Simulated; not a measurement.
In the unnamed program at the r²SCAN level (PAW), SnS$_{2}$ in the CdI2 type structure (P-3m1) relaxes to a = 3.674 Å, c = 6.275 Å. Sn has 6 nearest neighbours from 2.58 Å (octahedral); S has 3 nearest neighbours from 2.58 Å (trigonal pyramidal). Against the elements it lies at -0.49 eV/atom, with no fitted shifts.

It is gapped at this level: 1.89 eV (indirect).

Measured, for comparison: gap (eV) 2.18 [indirect; temperature not stated; as given in Joseph M. Gonzalez, Ivan I. Oleynik, Physical review. B. (2016), arXiv:1609.04381] against 1.89 (no spin–orbit coupling); a (Å) 3.646 [room temperature; as given in arXiv:1803.05430] against 3.674; c (Å) 5.893 [room temperature; as given in arXiv:1803.05430] against 6.275. The calculation is for a static lattice.

The r²SCAN relaxation kept the symmetry of its start. A crystal of weakly bound layers computed without a dispersion correction: the cell and the soft elastic constants depend strongly on that. The references are the lowest solids computed at this level, not always the standard phases. Spin–orbit coupling is left out wherever it is not named.

Potentials: the earlier of the program's two PAW sets. The files were generated under PBE; for other functionals the program regenerates the frozen cores, and for LDA and PBEsol the local potential too.
